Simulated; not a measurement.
With plane-wave PAW r²SCAN+D4, Ca in the fcc (Cu type) structure (Fm-3m) relaxes to a = 5.546 Å. Ca has 12 nearest neighbours from 3.92 Å (cuboctahedral).

Electronic character: metallic (no gap).

Measured, for comparison: a (Å) 5.553 [static lattice; 0 K; as given in Gábor I. Csonka, John P. Perdew, Adrienn Ruzsinszky et al., Physical Review B (2009), arXiv:0903.4037] against 5.546. The calculation is for a static lattice.

The r²SCAN+D4 relaxation kept the symmetry of its start. The pairwise dispersion correction was not fitted to metals.

Potentials: the later of the program's two PAW sets.
